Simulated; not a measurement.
TaSi2: computed property card

TaSi2:
```cif
data_Si6Ta3
_chemical_formula_sum 'Ta3 Si6'
_space_group_name_H-M_alt 'P 1'
_space_group_IT_number 1
_cell_length_a 4.78142
_cell_length_b 4.78142
_cell_length_c 6.55525
_cell_angle_alpha 90.000
_cell_angle_beta 90.000
_cell_angle_gamma 120.000
loop_
_space_group_symop_operation_xyz
  'x, y, z'
loop_
_atom_site_label
_atom_site_type_symbol
_atom_site_fract_x
_atom_site_fract_y
_atom_site_fract_z
_atom_site_occupancy
Ta1 Ta 0.00000 0.50000 0.33333 1
Ta2 Ta 0.50000 0.00000 0.00000 1
Ta3 Ta 0.50000 0.50000 0.66667 1
Si1 Si 0.84182 0.68364 0.00000 1
Si2 Si 0.15818 0.84182 0.66667 1
Si3 Si 0.31636 0.15818 0.33333 1
Si4 Si 0.15818 0.31636 0.00000 1
Si5 Si 0.84182 0.15818 0.66667 1
Si6 Si 0.68364 0.84182 0.33333 1
```

Space group P6_422 (No. 181); conventional cell a = 4.7814 Å, b = 4.7814 Å, c = 6.5553 Å, α = 90.00°, β = 90.00°, γ = 120.00°.

Method: r²SCAN in a plane-wave PAW code. Structure relaxed to zero pressure with the same functional. Other levels are named where they apply.

Cell and energy:

* **Volume per atom**: 14.42 Å³
* **Density**: 9.10 g/cm³
* **Formation energy from the elements (no fitted shifts)**: -0.46 eV/atom

Electronic structure:

- Electronic character = metallic (no gap)
- Density of states at the Fermi level = 0.32 states/eV per atom (mean over ±0.08 eV)

Measured values beside these (the calculation is for a static lattice, so differences also hold thermal and zero-point effects unless the basis says static lattice):

| quantity | measured | r²SCAN | basis and source |
|---|---|---|---|
| ΔH_f (eV/atom) | -0.48 | -0.46 | room temperature; 298 K; as given in Amanda Wang, Ryan Kingsbury, Matthew McDermott et al., Scientific Reports (2021), doi:10.1038/s41598-021-94550-5 |

The workflow started from a Materials Project entry (that database holds measured and hypothetical structures alike); the Crystallography Open Database files this formula in space group No. 181, but the cells were not matched. Its standing as an ambient phase is unchecked. The r²SCAN relaxation kept the symmetry of its start; whether a distortion lowers the energy is not shown. The run is not spin-polarised. The references are the lowest solids computed at this level, not always the standard phases. Scalar-relativistic: spin–orbit coupling is off unless named, which matters more the heavier the elements.

Potentials: the earlier of the program's two PAW sets. The files were generated under PBE; for other functionals the program regenerates the frozen cores, and for LDA and PBEsol the local potential too.
